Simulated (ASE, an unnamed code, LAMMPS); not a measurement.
**How well does each level of theory give the bulk modulus of fcc Au?**

Reference value: 182 GPa (measured, 0 K value with the zero-point phonon effect removed, sources range from 175 to 182; as tabulated in Mejia-Rodriguez and Trickey (2018), arXiv:1807.09216).

```json
[
 {"level (code)": "EMT (ASE)", "value (GPa)": "174", "cell (Å³/atom)": "16.68", "error (%)": "-4.4"},
 {"level (code)": "Lennard-Jones uff-vdw (LAMMPS)", "value (GPa)": "0.8", "cell (Å³/atom)": "23.18", "error (%)": "-100"},
 {"level (code)": "MEAM library.meam-Au (LAMMPS)", "value (GPa)": "167", "cell (Å³/atom)": "16.85", "error (%)": "-8.2"},
 {"level (code)": "LDA (unnamed code)", "value (GPa)": "194", "cell (Å³/atom)": "16.58", "error (%)": "+6.6"},
 {"level (code)": "PBE (unnamed code)", "value (GPa)": "139", "cell (Å³/atom)": "17.97", "error (%)": "-24"},
 {"level (code)": "PBEsol (unnamed code)", "value (GPa)": "174", "cell (Å³/atom)": "17.01", "error (%)": "-4.4"},
 {"level (code)": "PBEsol+SOC (unnamed code)", "value (GPa)": "182", "cell (Å³/atom)": "16.88", "error (%)": "0.0"},
 {"level (code)": "r²SCAN (unnamed code)", "value (GPa)": "154", "cell (Å³/atom)": "17.54", "error (%)": "-15.4"},
 {"level (code)": "r²SCAN+SOC (unnamed code)", "value (GPa)": "161", "cell (Å³/atom)": "17.37", "error (%)": "-11.5"},
 {"level (code)": "HSE06 (unnamed code)", "value (GPa)": "146", "cell (Å³/atom)": "17.56", "error (%)": "-19.8"},
 {"level (code)": "PBE0 (unnamed code)", "value (GPa)": "148", "cell (Å³/atom)": "17.60", "error (%)": "-18.7"}
]
```

Leaving aside EMT, Lennard-Jones uff-vdw, MEAM library.meam-Au, which can be fitted to such values or carry a doubt: Of these levels PBEsol+SOC (0.0 %) comes nearest. PBE (-24 %) misses by most. Within 10 %: LDA, PBEsol, PBEsol+SOC.

Density-functional levels without +SOC have no spin–orbit coupling. Lennard-Jones uff-vdw: this is a force field's van der Waals term alone, without bonds or charges. Each level is taken at its own relaxed cell. Cutoffs and k meshes differ between the levels. The unnamed code's density-functional and Hartree–Fock values are scalar-relativistic unless marked +SOC, with PAW data made under PBE.

Empirical potentials (EMT, MEAM library.meam-Au) are fitted to chosen data, which need not cover the solid at hand: agreement can be built in, and what lay outside the fit can be far off.

Differences are worked out from the printed values.

The unnamed code is a first-principles code.
